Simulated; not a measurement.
**HSF (singlet): PBE, revPBE, r2SCAN, PBE0, B3LYP, wB97M-V, HSE06 over vertical spin and charge gaps and displaced geometries, cc-pVDZ**

Aim: run HSF (singlet) with these functionals over vertical spin and charge gaps and displaced geometries, and hold them against the top wave-function level at the same points.

Computed with an electronic-structure code, Gaussian basis. Level: cc-pVDZ, all electrons in the functionals.

To be run: PBE, revPBE, r2SCAN, PBE0, B3LYP, wB97M-V, HSE06, at charge 0, singlet; charge 0, triplet; charge 1, doublet; displaced geometry v1; displaced geometry v2 (not every functional at every point).

26 further runs of the same task are left out: 13 for a known fault of the program, 7 that didn't finish, 6 set aside as unsound or not needed.

### 1 The system

The geometry is a PBE0/def2-TZVP stationary point (not a proven minimum).

3 atoms, charge 0, spin multiplicity 1.

Atoms are counted from 1 here; the program's logs count them from 0.

Bond lengths: F1–S2 1.616 Å, S2–H3 1.347 Å. Angles: F1–S2–H3 96.1°.

No dispersion term is added; wB97M-V holds VV10 nonlocal correlation. B3LYP takes the VWN-RPA correlation. HSE06 is the plane-wave form.

The geometry shown and the zero of energy belong to the point charge 0, singlet. The yardstick, RCCSDT(Q), and other wave-function levels (R restricted, U unrestricted, valence and pair active spaces) come from earlier runs.

### 2 PBE, charge 0, singlet

File in.yaml:

```yaml
crystal:
  periodic: [false, false, false]
  atoms:
    - {symbol: F, position_ang: [0.000000, 0.043080, 1.028580]}
    - {symbol: S, position_ang: [0.000000, -0.065184, -0.583802]}
    - {symbol: H, position_ang: [0.000000, 1.261654, -0.815305]}
basis:
  gaussian: {orbitals: cc-pVDZ}
hamiltonian: {xc: {name: PBE}}
output: {orbitals: {seedname: orbitals}}
```

Launch:

```bash
> dft run in.yaml --threads 1 --pin off --events-out ev --progress --plain --max-ram 2393MiB
```

Output:

```text
Functional definition: PBE
  name "PBE"
  cite "Perdew, Burke & Ernzerhof, Phys. Rev. Lett. 77, 3865 (1996) doi:10.1103/PhysRevLett.77.3865"
  parent pbe
  parameter kappa = 0.804
  parameter beta = 0.06672455060314922
  exchange = pbe_x(kappa = kappa, mu = beta*pi^2/3)
  correlation = pbe_c(beta = beta)
445 factors; their error is unknown
mean field evaluation 1: about -13559.2973 eV, gradient 2.2e1 eV
mean field evaluation 2: about -13557.2927 eV, gradient 4.2e1 eV
mean field evaluation 4: about -13560.0496 eV, gradient 9.2e-1 eV
mean field evaluation 8: about -13560.0305 eV, gradient 6.0e-2 eV
mean field -13560.03046169 eV, -498.3219281485 hartree, gradient 2.2e-5 eV, S^2 0.000000; 0 other end points of the search recorded, 0 dependent functions left out
reference -13560.03047918 eV, -498.3219287910 hartree; 13, 13 occupied and 24, 24 virtual orbitals, 445 factors
Total energy: -13560.03047918 eV, -498.3219287910 hartree
```

It took 0.39 s on 1 thread of Arm Neoverse V1, shared host.

### 3 PBE, charge 0, triplet

Changes to in.yaml since step 2:

```diff
@@ -8,2 +8,3 @@
   gaussian: {orbitals: cc-pVDZ}
+magnetization: {spin_polarized: true, initial_magnetization: 2}
 hamiltonian: {xc: {name: PBE}}
```

Launched as before.

Output, shortened:

```text
Functional definition: PBE
  name "PBE"
  cite "Perdew, Burke & Ernzerhof, Phys. Rev. Lett. 77, 3865 (1996) doi:10.1103/PhysRevLett.77.3865"
  parent pbe
[...]
445 factors; their error is unknown
[...]
mean field -13557.06387057 eV, -498.2129079357 hartree, gradient 7.1e-6 eV, S^2 2.003094; 0 other end points of the search recorded, 0 dependent functions left out
reference -13557.06389011 eV, -498.2129086535 hartree; 14, 12 occupied and 23, 25 virtual orbitals, 445 factors
Total energy: -13557.06389011 eV, -498.2129086535 hartree
```

It took 0.66 s on 1 thread of Arm Neoverse V1, shared host.

From the report: ⟨S²⟩ of the determinant 2.003 (pure triplet: 2.00).

From charge 0, singlet: +68.4 kcal/mol.

### 4 PBE, charge 1, doublet

Changes to in.yaml since step 3:

```diff
@@ -8,3 +8,4 @@
   gaussian: {orbitals: cc-pVDZ}
-magnetization: {spin_polarized: true, initial_magnetization: 2}
+total_charge: 1
+magnetization: {spin_polarized: true, initial_magnetization: 1}
 hamiltonian: {xc: {name: PBE}}
```

Same command.

Output, shortened:

```text
Functional definition: PBE
  name "PBE"
  cite "Perdew, Burke & Ernzerhof, Phys. Rev. Lett. 77, 3865 (1996) doi:10.1103/PhysRevLett.77.3865"
  parent pbe
[...]
445 factors; their error is unknown
[...]
mean field -13550.06190243 eV, -497.9555903525 hartree, gradient 1.1e-5 eV, S^2 0.752280; 0 other end points of the search recorded, 0 dependent functions left out
reference -13550.06191937 eV, -497.9555909752 hartree; 13, 12 occupied and 24, 25 virtual orbitals, 445 factors
Total energy: -13550.06191937 eV, -497.9555909752 hartree
```

It took 0.69 s on 1 thread of Arm Neoverse V1, shared host.

From the report: ⟨S²⟩ of the determinant 0.752 (pure doublet: 0.75).

From charge 0, singlet: +229.9 kcal/mol.

### 5 PBE, displaced geometry v1

File in.yaml:

```yaml
crystal:
  periodic: [false, false, false]
  atoms:
    - {symbol: F, position_ang: [-0.000399, 0.052185, 1.036489]}
    - {symbol: S, position_ang: [-0.001232, -0.072222, -0.587046]}
    - {symbol: H, position_ang: [0.046732, 1.313926, -0.861162]}
basis:
  gaussian: {orbitals: cc-pVDZ}
hamiltonian: {xc: {name: PBE}}
output: {orbitals: {seedname: orbitals}}
```

Launched as before.

Output, shortened:

```text
Functional definition: PBE
  name "PBE"
  cite "Perdew, Burke & Ernzerhof, Phys. Rev. Lett. 77, 3865 (1996) doi:10.1103/PhysRevLett.77.3865"
  parent pbe
[...]
445 factors; their error is unknown
[...]
mean field -13560.04853545 eV, -498.3225923469 hartree, gradient 2.0e-5 eV, S^2 0.000000; 0 other end points of the search recorded, 0 dependent functions left out
reference -13560.04855285 eV, -498.3225929863 hartree; 13, 13 occupied and 24, 24 virtual orbitals, 445 factors
Total energy: -13560.04855285 eV, -498.3225929863 hartree
```

It took 0.39 s on 1 thread of Arm Neoverse V1, shared host.

From charge 0, singlet: -0.4 kcal/mol.

### 6 PBE, displaced geometry v2

File in.yaml:

```yaml
crystal:
  periodic: [false, false, false]
  atoms:
    - {symbol: F, position_ang: [0.103236, 0.038389, 1.021375]}
    - {symbol: S, position_ang: [-0.061638, -0.061501, -0.579413]}
    - {symbol: H, position_ang: [0.014982, 1.232913, -0.819097]}
basis:
  gaussian: {orbitals: cc-pVDZ}
hamiltonian: {xc: {name: PBE}}
output: {orbitals: {seedname: orbitals}}
```

Same command.

Output, shortened:

```text
Functional definition: PBE
  name "PBE"
  cite "Perdew, Burke & Ernzerhof, Phys. Rev. Lett. 77, 3865 (1996) doi:10.1103/PhysRevLett.77.3865"
  parent pbe
[...]
445 factors; their error is unknown
[...]
mean field -13559.99128522 eV, -498.3204884394 hartree, gradient 2.4e-5 eV, S^2 0.000000; 0 other end points of the search recorded, 0 dependent functions left out
reference -13559.99130274 eV, -498.3204890835 hartree; 13, 13 occupied and 24, 24 virtual orbitals, 445 factors
Total energy: -13559.99130274 eV, -498.3204890835 hartree
```

It took 0.36 s on 1 thread of Arm Neoverse V1, shared host.

From charge 0, singlet: +0.9 kcal/mol.

### 7 revPBE, charge 0, singlet

File in.yaml:

```yaml
crystal:
  periodic: [false, false, false]
  atoms:
    - {symbol: F, position_ang: [0.000000, 0.043080, 1.028580]}
    - {symbol: S, position_ang: [0.000000, -0.065184, -0.583802]}
    - {symbol: H, position_ang: [0.000000, 1.261654, -0.815305]}
basis:
  gaussian: {orbitals: cc-pVDZ}
hamiltonian: {xc: {name: revPBE}}
```

The command is unchanged.

Output, shortened:

```text
Functional definition: revPBE
  name "revPBE"
  cite "Zhang & Yang, Phys. Rev. Lett. 80, 890 (1998) doi:10.1103/PhysRevLett.80.890"
  cite "Perdew, Burke & Ernzerhof, Phys. Rev. Lett. 77, 3865 (1996) doi:10.1103/PhysRevLett.77.3865"
[...]
445 factors; their error is unknown
[...]
mean field -13564.41629646 eV, -498.4831046033 hartree, gradient 2.5e-5 eV, S^2 0.000000; 0 other end points of the search recorded, 0 dependent functions left out
reference -13564.41631826 eV, -498.4831054044 hartree; 13, 13 occupied and 24, 24 virtual orbitals, 445 factors
Total energy: -13564.41631826 eV, -498.4831054044 hartree
```

It took 0.36 s on 1 thread of Arm Neoverse V1, shared host.

### 8 revPBE, charge 0, triplet

Changes to in.yaml since step 7:

```diff
@@ -8,2 +8,3 @@
   gaussian: {orbitals: cc-pVDZ}
+magnetization: {spin_polarized: true, initial_magnetization: 2}
 hamiltonian: {xc: {name: revPBE}}
```

Same command.

Output, shortened:

```text
Functional definition: revPBE
  name "revPBE"
  cite "Zhang & Yang, Phys. Rev. Lett. 80, 890 (1998) doi:10.1103/PhysRevLett.80.890"
  cite "Perdew, Burke & Ernzerhof, Phys. Rev. Lett. 77, 3865 (1996) doi:10.1103/PhysRevLett.77.3865"
[...]
445 factors; their error is unknown
[...]
mean field -13561.44678590 eV, -498.3739771031 hartree, gradient 5.2e-5 eV, S^2 2.003407; 0 other end points of the search recorded, 0 dependent functions left out
reference -13561.44681027 eV, -498.3739779986 hartree; 14, 12 occupied and 23, 25 virtual orbitals, 445 factors
Total energy: -13561.44681027 eV, -498.3739779986 hartree
```

It took 0.66 s on 1 thread of Arm Neoverse V1, shared host.

From the report: ⟨S²⟩ of the determinant 2.003 (pure triplet: 2.00).

From charge 0, singlet: +68.5 kcal/mol.

### 9 revPBE, charge 1, doublet

Changes to in.yaml since step 8:

```diff
@@ -8,3 +8,4 @@
   gaussian: {orbitals: cc-pVDZ}
-magnetization: {spin_polarized: true, initial_magnetization: 2}
+total_charge: 1
+magnetization: {spin_polarized: true, initial_magnetization: 1}
 hamiltonian: {xc: {name: revPBE}}
```

Launched as before.

Output, shortened:

```text
Functional definition: revPBE
  name "revPBE"
  cite "Zhang & Yang, Phys. Rev. Lett. 80, 890 (1998) doi:10.1103/PhysRevLett.80.890"
  cite "Perdew, Burke & Ernzerhof, Phys. Rev. Lett. 77, 3865 (1996) doi:10.1103/PhysRevLett.77.3865"
[...]
445 factors; their error is unknown
[...]
mean field -13554.49391499 eV, -498.1184638100 hartree, gradient 9.1e-6 eV, S^2 0.752524; 0 other end points of the search recorded, 0 dependent functions left out
reference -13554.49393600 eV, -498.1184645821 hartree; 13, 12 occupied and 24, 25 virtual orbitals, 445 factors
Total energy: -13554.49393600 eV, -498.1184645821 hartree
```

Wall time 0.66 s (1 thread of Arm Neoverse V1, shared host).

From the report: ⟨S²⟩ of the determinant 0.753 (pure doublet: 0.75).

From charge 0, singlet: +228.8 kcal/mol.

### 10 revPBE, displaced geometry v2

File in.yaml:

```yaml
crystal:
  periodic: [false, false, false]
  atoms:
    - {symbol: F, position_ang: [0.103236, 0.038389, 1.021375]}
    - {symbol: S, position_ang: [-0.061638, -0.061501, -0.579413]}
    - {symbol: H, position_ang: [0.014982, 1.232913, -0.819097]}
basis:
  gaussian: {orbitals: cc-pVDZ}
hamiltonian: {xc: {name: revPBE}}
```

The command is unchanged.

Output, shortened:

```text
Functional definition: revPBE
  name "revPBE"
  cite "Zhang & Yang, Phys. Rev. Lett. 80, 890 (1998) doi:10.1103/PhysRevLett.80.890"
  cite "Perdew, Burke & Ernzerhof, Phys. Rev. Lett. 77, 3865 (1996) doi:10.1103/PhysRevLett.77.3865"
[...]
445 factors; their error is unknown
[...]
mean field -13564.37637026 eV, -498.4816373427 hartree, gradient 2.2e-5 eV, S^2 0.000000; 0 other end points of the search recorded, 0 dependent functions left out
reference -13564.37639211 eV, -498.4816381455 hartree; 13, 13 occupied and 24, 24 virtual orbitals, 445 factors
Total energy: -13564.37639211 eV, -498.4816381455 hartree
```

Run time: 0.36 s. Hardware: 1 thread of Arm Neoverse V1, shared host.

From charge 0, singlet: +0.9 kcal/mol.

### 11 r2SCAN, charge 0, singlet

File in.yaml:

```yaml
crystal:
  periodic: [false, false, false]
  atoms:
    - {symbol: F, position_ang: [0.000000, 0.043080, 1.028580]}
    - {symbol: S, position_ang: [0.000000, -0.065184, -0.583802]}
    - {symbol: H, position_ang: [0.000000, 1.261654, -0.815305]}
basis:
  gaussian: {orbitals: cc-pVDZ}
hamiltonian: {xc: {name: r2SCAN}}
output: {forces: true}
```

Same command.

Output, shortened:

```text
Functional definition: r2SCAN
  name "r2SCAN"
  cite "Furness, Kaplan, Ning, Perdew & Sun, J. Phys. Chem. Lett. 11, 8208 (2020) doi:10.1021/acs.jpclett.0c02405"
  cite "Furness, Kaplan, Ning, Perdew & Sun, J. Phys. Chem. Lett. 11, 9248 (2020) doi:10.1021/acs.jpclett.0c03077"
  parent r2scan
[...]
445 factors; their error is unknown
[...]
reference -13565.35582762 eV, -498.5176317366 hartree; 13, 13 occupied and 24, 24 virtual orbitals, 445 factors
Total energy: -13565.35582762 eV, -498.5176317366 hartree
Atom 0 at     0.000000     0.043080     1.028580 Å, force    -0.000000     0.075450     1.639786 eV/Å
Atom 1 at     0.000000    -0.065184    -0.583802 Å, force     0.000000    -0.487699    -1.525747 eV/Å
Atom 2 at     0.000000     1.261654    -0.815305 Å, force     0.000000     0.412249    -0.114040 eV/Å
Dipole moment:     0.000000     0.194212    -0.271912 e Å
```

Run time: 1.2 s. Hardware: 1 thread of Arm Neoverse V1, shared host.

### 12 r2SCAN, charge 0, triplet

Changes to in.yaml since step 11:

```diff
@@ -8,3 +8,3 @@
   gaussian: {orbitals: cc-pVDZ}
+magnetization: {spin_polarized: true, initial_magnetization: 2}
 hamiltonian: {xc: {name: r2SCAN}}
-output: {forces: true}
```

The command is unchanged.

Output, shortened:

```text
Functional definition: r2SCAN
  name "r2SCAN"
  cite "Furness, Kaplan, Ning, Perdew & Sun, J. Phys. Chem. Lett. 11, 8208 (2020) doi:10.1021/acs.jpclett.0c02405"
  cite "Furness, Kaplan, Ning, Perdew & Sun, J. Phys. Chem. Lett. 11, 9248 (2020) doi:10.1021/acs.jpclett.0c03077"
  parent r2scan
[...]
445 factors; their error is unknown
[...]
mean field -13562.39298967 eV, -498.4087494502 hartree, gradient 7.2e-5 eV, S^2 2.006967; 0 other end points of the search recorded, 0 dependent functions left out
reference -13562.39299518 eV, -498.4087496527 hartree; 14, 12 occupied and 23, 25 virtual orbitals, 445 factors
Total energy: -13562.39299518 eV, -498.4087496527 hartree
```

Wall time 2 s (1 thread of Arm Neoverse V1, shared host).

From the report: ⟨S²⟩ of the determinant 2.007 (pure triplet: 2.00).

From charge 0, singlet: +68.3 kcal/mol.

### 13 r2SCAN, charge 1, doublet

Changes to in.yaml since step 12:

```diff
@@ -8,3 +8,4 @@
   gaussian: {orbitals: cc-pVDZ}
-magnetization: {spin_polarized: true, initial_magnetization: 2}
+total_charge: 1
+magnetization: {spin_polarized: true, initial_magnetization: 1}
 hamiltonian: {xc: {name: r2SCAN}}
```

The command is unchanged.

Output, shortened:

```text
Functional definition: r2SCAN
  name "r2SCAN"
  cite "Furness, Kaplan, Ning, Perdew & Sun, J. Phys. Chem. Lett. 11, 8208 (2020) doi:10.1021/acs.jpclett.0c02405"
  cite "Furness, Kaplan, Ning, Perdew & Sun, J. Phys. Chem. Lett. 11, 9248 (2020) doi:10.1021/acs.jpclett.0c03077"
  parent r2scan
[...]
445 factors; their error is unknown
[...]
mean field -13555.23420109 eV, -498.1456688221 hartree, gradient 1.9e-5 eV, S^2 0.754801; 0 other end points of the search recorded, 0 dependent functions left out
reference -13555.23420608 eV, -498.1456690055 hartree; 13, 12 occupied and 24, 25 virtual orbitals, 445 factors
Total energy: -13555.23420608 eV, -498.1456690055 hartree
```

Wall time 1.7 s (1 thread of Arm Neoverse V1, shared host).

From the report: ⟨S²⟩ of the determinant 0.755 (pure doublet: 0.75).

From charge 0, singlet: +233.4 kcal/mol.

[end of part 1 of 3]
